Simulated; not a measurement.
**C₃H₅ClS: single points with varied inputs**

How do the results and run time of C₃H₅ClS respond when the settings are drawn wide?

Method: the settings change from run to run; program: unnamed code, Gaussian basis.

## Step 1: The molecule

An earlier PBE0-D4 in a triple-zeta def2 set relaxation fixed the geometry.

SMILES `CC(=S)CCl`, 10 atoms, charge 0, spin multiplicity 1.

Atoms are counted from 1 here; the program's logs count them from 0.

Bond lengths: C1–C2 1.487 Å, C1–H6 1.095 Å, C1–H7 1.087 Å, C1–H8 1.095 Å, C2–S3 1.617 Å, C2–C4 1.501 Å, C4–Cl5 1.786 Å, C4–H9 1.094 Å, C4–H10 1.086 Å. Angles: C2–C1–H6 110.6°, C2–C1–H7 111.0°, C2–C1–H8 109.4°, H6–C1–H7 110.4°, H6–C1–H8 105.9°, H7–C1–H8 109.4°, C1–C2–S3 123.8°, C1–C2–C4 117.2°, S3–C2–C4 119.0°, C2–C4–Cl5 113.8°, C2–C4–H9 108.7°, C2–C4–H10 110.8°, Cl5–C4–H9 106.3°, Cl5–C4–H10 107.9°, H9–C4–H10 109.3°.

## Step 2: SVWN5/x2c-TZVPPall

This run has density fitting with cc-pVTZ-jkfit.

File in.yaml:

```yaml
crystal:
  periodic: [false, false, false]
  atoms:
    - {symbol: C, position_ang: [-0.778794, -1.018143, 0.162282]}
    - {symbol: C, position_ang: [0.544926, -0.361987, -0.008114]}
    - {symbol: S, position_ang: [1.947727, -1.165185, -0.051675]}
    - {symbol: C, position_ang: [0.563650, 1.137006, -0.073579]}
    - {symbol: Cl, position_ang: [-0.744443, 1.830597, -1.072906]}
    - {symbol: H, position_ang: [-1.359755, -0.515822, 0.943093]}
    - {symbol: H, position_ang: [-0.662361, -2.073582, 0.395859]}
    - {symbol: H, position_ang: [-1.359254, -0.911180, -0.759562]}
    - {symbol: H, position_ang: [0.420855, 1.533232, 0.935906]}
    - {symbol: H, position_ang: [1.510551, 1.493963, -0.468204]}
basis:
  gaussian: {orbitals: x2c-TZVPPall, fitting: {mean_field: cc-pVTZ-jkfit}}
hamiltonian: {xc: {name: SVWN5}}
output: {forces: true}
```

Command:

```sh
$ dft run in.yaml --threads 4 --pin off --events-out ev --progress --plain --max-ram 10444MiB
```

The program printed, shortened:

```text
Functional definition: SVWN5
  name "SVWN5"
  cite "Dirac, Proc. Camb. Phil. Soc. 26, 376 (1930) doi:10.1017/S0305004100016108"
  cite "Slater, Phys. Rev. 81, 385 (1951) doi:10.1103/PhysRev.81.385"
  cite "Vosko, Wilk & Nusair, Can. J. Phys. 58, 1200 (1980) doi:10.1139/p80-159"
[...]
629 factors; integrals over basis functions are off by at most 1.4e0 eV
[...]
mean field -26513.66606547 eV, -974.3592562979 hartree, gradient 7.3e-5 eV, S^2 0.000000; 0 other end points of the search recorded, 0 dependent functions left out
[...]
reference -26513.66610075 eV, -974.3592575942 hartree; 28, 28 occupied and 219, 219 virtual orbitals, 629 factors
Total energy: -26513.66610075 eV, -974.3592575942 hartree
Relativity: scalar
Atom 0 at    -0.778794    -1.018143     0.162282 Å, force     0.614904     0.308854    -0.048214 eV/Å
Atom 1 at     0.544926    -0.361987    -0.008114 Å, force    -0.373090     0.189223     0.033131 eV/Å
Atom 2 at     1.947727    -1.165185    -0.051675 Å, force     0.068562    -0.010790     0.007180 eV/Å
Atom 3 at     0.563650     1.137006    -0.073579 Å, force    -0.321476    -0.534867    -0.232189 eV/Å
Atom 4 at    -0.744443     1.830597    -1.072906 Å, force     0.026616    -0.094419     0.082139 eV/Å
Atom 5 at    -1.359755    -0.515822     0.943093 Å, force    -0.174571     0.162759     0.177004 eV/Å
Atom 6 at    -0.662361    -2.073582     0.395859 Å, force     0.058739    -0.301423     0.052519 eV/Å
Atom 7 at    -1.359254    -0.911180    -0.759562 Å, force    -0.179057     0.079399    -0.254182 eV/Å
Atom 8 at     0.420855     1.533232     0.935906 Å, force    -0.046750     0.115230     0.303656 eV/Å
Atom 9 at     1.510551     1.493963    -0.468204 Å, force     0.326122     0.086034    -0.121045 eV/Å
Dipole moment:    -0.216224     0.055971     0.214890 e Å
```

It took 1.9 s on 4 threads of Arm Neoverse V1, shared host; peak memory 0.33 GiB.

Largest force 0.690 eV/Å, dipole 1.49 D.

## Step 3: wB97X-V/x2c-TZVPPall

in.yaml, as its differences from that of step 2:

```diff
@@ -14,4 +14,4 @@
 basis:
-  gaussian: {orbitals: x2c-TZVPPall, fitting: {mean_field: cc-pVTZ-jkfit}}
-hamiltonian: {xc: {name: SVWN5}}
+  gaussian: {orbitals: x2c-TZVPPall}
+hamiltonian: {xc: {name: wB97X-V}}
 output: {forces: true}
```

Same command.

The program printed, shortened:

```text
Functional definition: wB97X-V
  name "wB97X-V"
  cite "Mardirossian & Head-Gordon, Phys. Chem. Chem. Phys. 16, 9904 (2014) doi:10.1039/C3CP54374A"
  cite "Becke, J. Chem. Phys. 107, 8554 (1997) doi:10.1063/1.475007"
  cite "Vydrov & Van Voorhis, J. Chem. Phys. 133, 244103 (2010) doi:10.1063/1.3521275"
[...]
      + integral(e_c_pw_opposite_spin*poly(b97_u_opposite, cos0, cos1)) + vv10(b, c)
1436 factors; their error is unknown
306 factors; integrals over basis functions are off by at most 1.2e-5 eV
[...]
mean field -26617.33364620 eV, -978.1689696211 hartree, gradient 8.4e-6 eV, S^2 0.000000; 0 other end points of the search recorded, 0 dependent functions left out
[...]
reference -26617.33364440 eV, -978.1689695550 hartree; 28, 28 occupied and 219, 219 virtual orbitals, 1436 factors
Total energy: -26617.33364440 eV, -978.1689695550 hartree
Relativity: scalar
Atom 0 at    -0.778794    -1.018143     0.162282 Å, force    -0.284677    -0.102397     0.001378 eV/Å
Atom 1 at     0.544926    -0.361987    -0.008114 Å, force     0.384496    -0.178654    -0.037311 eV/Å
Atom 2 at     1.947727    -1.165185    -0.051675 Å, force    -0.134539     0.049987     0.002119 eV/Å
Atom 3 at     0.563650     1.137006    -0.073579 Å, force    -0.000372     0.292923     0.035496 eV/Å
Atom 4 at    -0.744443     1.830597    -1.072906 Å, force    -0.010213    -0.012759    -0.020327 eV/Å
Atom 5 at    -1.359755    -0.515822     0.943093 Å, force     0.016207    -0.001714     0.019595 eV/Å
Atom 6 at    -0.662361    -2.073582     0.395859 Å, force    -0.001007    -0.020871     0.012362 eV/Å
Atom 7 at    -1.359254    -0.911180    -0.759562 Å, force     0.018776    -0.012429    -0.001265 eV/Å
Atom 8 at     0.420855     1.533232     0.935906 Å, force     0.009988    -0.014784    -0.010475 eV/Å
Atom 9 at     1.510551     1.493963    -0.468204 Å, force     0.001342     0.000698    -0.001573 eV/Å
Dipole moment:    -0.220102     0.072410     0.219686 e Å
```

Wall time 13 s (4 threads of Arm Neoverse V1, shared host); peak memory 0.92 GiB.

Largest force 0.426 eV/Å, dipole 1.53 D.

## Step 4: MP2/cc-pVTZ-DK

This run has a grid of angular degree 47, finite nuclei, relativity set to scalar, high accuracy.

in.yaml, as its differences from that of step 3:

```diff
@@ -14,4 +14,6 @@
 basis:
-  gaussian: {orbitals: x2c-TZVPPall}
-hamiltonian: {xc: {name: wB97X-V}}
+  gaussian: {orbitals: cc-pVTZ-DK, final_grid: {core_spheres: 20, valence_spheres: 16, degree: 47}, nuclear_model: gaussian}
+hamiltonian: {xc: {name: HF}, pseudopotentials: {relativity: scalar}}
+correlation: {method: mp2}
+accuracy: high
 output: {forces: true}
```

Launched as before.

The program printed, shortened:

```text
Functional definition: HF
  name "HF"
  cite "Fock, Z. Phys. 61, 126 (1930) doi:10.1007/BF01340294"
  parent pbe
[...]
4050 factors; integrals over basis functions are off by at most 3.9e-9 eV
[...]
mean field -26561.96595365 eV, -976.1342444496 hartree, gradient 2.8e-8 eV, S^2 0.000000; 0 other end points of the search recorded, 0 dependent functions left out; unrestricted orbitals would lower it
13 core orbitals not correlated: weight in the atoms' cores, before any rotation towards them, 1.000 or more for the frozen orbitals, at most 0.000 for the correlated occupied ones
reference -26561.96595365 eV, -976.1342444496 hartree; 15, 15 occupied and 200, 200 virtual orbitals, 4050 factors
second order -23.55227668 eV of doubles, -0.00000000 eV of singles
[...]
Total energy: -26585.51823034 eV, -976.9997746534 hartree
Relativity: scalar
Atom 0 at    -0.778794    -1.018143     0.162282 Å, force    -0.367486    -0.071898     0.001517 eV/Å
Atom 1 at     0.544926    -0.361987    -0.008114 Å, force    -0.085121     0.099661    -0.057890 eV/Å
Atom 2 at     1.947727    -1.165185    -0.051675 Å, force     0.313672    -0.194890    -0.016638 eV/Å
Atom 3 at     0.563650     1.137006    -0.073579 Å, force     0.116196     0.249222     0.180326 eV/Å
Atom 4 at    -0.744443     1.830597    -1.072906 Å, force    -0.065960    -0.012652    -0.066627 eV/Å
Atom 5 at    -1.359755    -0.515822     0.943093 Å, force     0.078915    -0.060123    -0.062468 eV/Å
Atom 6 at    -0.662361    -2.073582     0.395859 Å, force    -0.006985     0.091027    -0.007344 eV/Å
Atom 7 at    -1.359254    -0.911180    -0.759562 Å, force     0.077375    -0.025044     0.098227 eV/Å
Atom 8 at     0.420855     1.533232     0.935906 Å, force     0.011012    -0.038231    -0.097069 eV/Å
Atom 9 at     1.510551     1.493963    -0.468204 Å, force    -0.071618    -0.037072     0.027967 eV/Å
Dipole moment:    -0.161773     0.032808     0.217492 e Å
```

Wall time 44 s (4 threads of Arm Neoverse V1, shared host); peak memory 1.6 GiB.

Largest force 0.374 eV/Å, dipole 1.31 D.

## Step 5: HSE06/aug-cc-pVTZ

Set apart from the defaults: multiplicity 3, high accuracy.

in.yaml, as its differences from that of step 4:

```diff
@@ -14,5 +14,5 @@
 basis:
-  gaussian: {orbitals: cc-pVTZ-DK, final_grid: {core_spheres: 20, valence_spheres: 16, degree: 47}, nuclear_model: gaussian}
-hamiltonian: {xc: {name: HF}, pseudopotentials: {relativity: scalar}}
-correlation: {method: mp2}
+  gaussian: {orbitals: aug-cc-pVTZ}
+magnetization: {spin_polarized: true, initial_magnetization: 2}
+hamiltonian: {xc: {name: HSE06}}
 accuracy: high
```

Launched as before.

The program printed:

```text
Functional definition: HSE06
  name "HSE06"
  cite "Heyd, Scuseria & Ernzerhof, J. Chem. Phys. 118, 8207 (2003) doi:10.1063/1.1564060"
  cite "Krukau, Vydrov, Izmaylov & Scuseria, J. Chem. Phys. 125, 224106 (2006) doi:10.1063/1.2404663"
  cite "Heyd & Scuseria, J. Chem. Phys. 120, 7274 (2004) doi:10.1063/1.1668634"
  cite "Ernzerhof & Perdew, J. Chem. Phys. 109, 3313 (1998) doi:10.1063/1.476928"
  cite "Perdew, Burke & Ernzerhof, Phys. Rev. Lett. 77, 3865 (1996) doi:10.1103/PhysRevLett.77.3865"
  parent pbe
  parameter a = 0.25
  parameter omega = 0.11/bohr
  # The whole range is PBE's own exchange, as in plane waves. The composition of these papers is wPBEh.
  exchange = pbe_x - a*pbe_x_sr(omega) + a*exact_x_sr(omega)
  correlation = pbe_c
5263 factors; integrals over basis functions are off by at most 3.9e-9 eV
169 factors; integrals over basis functions are off by at most 2.5e-9 eV
mean field evaluation 1: about -26522.9817 eV, gradient 5.5e1 eV
mean field evaluation 2: about -26456.4553 eV, gradient 1.1e2 eV
mean field evaluation 4: about -26537.4530 eV, gradient 9.9e0 eV
mean field evaluation 8: about -26537.9545 eV, gradient 4.7e-1 eV
mean field evaluation 16: about -26537.9559 eV, gradient 1.2e-3 eV
mean field evaluation 32: about -26537.9559 eV, gradient 7.4e-8 eV
mean field -26537.95591214 eV, -975.2518916986 hartree, gradient 7.4e-8 eV, S^2 2.009185; 2 other end points of the search recorded, 0 dependent functions left out
the calculation of the forces begins
reference -26537.95591929 eV, -975.2518919614 hartree; 29, 27 occupied and 324, 326 virtual orbitals, 5263 factors
Total energy: -26537.95591929 eV, -975.2518919614 hartree
Atom 0 at    -0.778794    -1.018143     0.162282 Å, force     0.036372    -0.101132    -0.060393 eV/Å
Atom 1 at     0.544926    -0.361987    -0.008114 Å, force    -2.390947     1.932013    -0.110633 eV/Å
Atom 2 at     1.947727    -1.165185    -0.051675 Å, force     2.256150    -1.378812    -0.132962 eV/Å
Atom 3 at     0.563650     1.137006    -0.073579 Å, force     0.436707    -0.617384     0.460102 eV/Å
Atom 4 at    -0.744443     1.830597    -1.072906 Å, force    -0.106652     0.116833    -0.222561 eV/Å
Atom 5 at    -1.359755    -0.515822     0.943093 Å, force     0.040881    -0.131085     0.127253 eV/Å
Atom 6 at    -0.662361    -2.073582     0.395859 Å, force    -0.192331    -0.095761     0.070306 eV/Å
Atom 7 at    -1.359254    -0.911180    -0.759562 Å, force    -0.040373    -0.150562    -0.029012 eV/Å
Atom 8 at     0.420855     1.533232     0.935906 Å, force    -0.070857     0.227142    -0.077863 eV/Å
Atom 9 at     1.510551     1.493963    -0.468204 Å, force     0.031050     0.198748    -0.024239 eV/Å
Dipole moment:     0.060903    -0.118275     0.223977 e Å
```

Run time: 92 s. Hardware: 4 threads of Arm Neoverse V1, shared host; peak memory 4.9 GiB.

Largest force 3.076 eV/Å, dipole 1.25 D, ⟨S²⟩ 2.009.

## Step 6: B3LYP5/def2-SVPD

This run has atoms shaken by 0.15 Å, density fitting with def2-universal-jkfit, high accuracy, the search for lower states set to off.

File in.yaml:

```yaml
crystal:
  periodic: [false, false, false]
  atoms:
    - {symbol: C, position_ang: [-0.984642, -0.846844, 0.069099]}
    - {symbol: C, position_ang: [0.540463, -0.508457, -0.034336]}
    - {symbol: S, position_ang: [2.020531, -1.459660, -0.071571]}
    - {symbol: C, position_ang: [0.622156, 1.170297, -0.288343]}
    - {symbol: Cl, position_ang: [-0.971494, 1.860644, -1.269687]}
    - {symbol: H, position_ang: [-1.325945, -0.522806, 0.875513]}
    - {symbol: H, position_ang: [-0.644401, -2.385662, 0.496805]}
    - {symbol: H, position_ang: [-1.470472, -0.628780, -0.576514]}
    - {symbol: H, position_ang: [0.385698, 1.469831, 1.065506]}
    - {symbol: H, position_ang: [1.742470, 1.511630, -0.646845]}
basis:
  gaussian: {orbitals: def2-SVPD, fitting: {mean_field: def2-universal-jkfit}}
hamiltonian: {xc: {name: B3LYP5}}
accuracy: high
scf: {lower_state_search: off}
output: {forces: true}
```

Launched as before.

The program printed, shortened:

```text
Functional definition: B3LYP5
  name "B3LYP5"
  cite "Stephens, Devlin, Chabalowski & Frisch, J. Phys. Chem. 98, 11623 (1994) doi:10.1021/j100096a001"
  cite "Becke, Phys. Rev. A 38, 3098 (1988) doi:10.1103/PhysRevA.38.3098"
  cite "Lee, Yang & Parr, Phys. Rev. B 37, 785 (1988) doi:10.1103/PhysRevB.37.785"
  cite "Vosko, Wilk & Nusair, Can. J. Phys. 58, 1200 (1980) doi:10.1139/p80-159"
[...]
571 factors; integrals over basis functions are off by at most 4.3e-1 eV
[...]
mean field -26528.79745614 eV, -974.9153246485 hartree, gradient 4.6e-8 eV, S^2 0.000000; 0 other end points of the search recorded, 0 dependent functions left out
[...]
reference -26528.79749813 eV, -974.9153261914 hartree; 28, 28 occupied and 126, 126 virtual orbitals, 571 factors
Total energy: -26528.79749813 eV, -974.9153261914 hartree
[...]
Atom 1 at     0.540463    -0.508457    -0.034336 Å, force     0.841289     1.947545    -2.002737 eV/Å
Atom 2 at     2.020531    -1.459660    -0.071571 Å, force    -3.686438     2.213189     0.342847 eV/Å
Atom 3 at     0.622156     1.170297    -0.288343 Å, force     0.663565    -1.462841     3.700471 eV/Å
Atom 4 at    -0.971494     1.860644    -1.269687 Å, force     2.314402    -0.631209     1.051175 eV/Å
Atom 5 at    -1.325945    -0.522806     0.875513 Å, force    -3.061285     3.096253     7.892850 eV/Å
Atom 6 at    -0.644401    -2.385662     0.496805 Å, force    -1.742935     3.756914    -1.526422 eV/Å
Atom 7 at    -1.470472    -0.628780    -0.576514 Å, force   -10.950471     4.145205   -15.704685 eV/Å
Atom 8 at     0.385698     1.469831     1.065506 Å, force     0.836840    -0.269768    -4.297018 eV/Å
Atom 9 at     1.742470     1.511630    -0.646845 Å, force    -3.163190    -0.429509     0.581615 eV/Å
Dipole moment:    -0.094372     0.138860     0.221221 e Å
Checks for a lower state left out: stability, starts, cluster_reference, orbital_swaps, neighbouring_geometries, increment
```

Run time: 2.7 s. Hardware: 4 threads of Arm Neoverse V1, shared host.

Largest force 23.964 eV/Å, dipole 1.33 D.

[end of part 1 of 2]
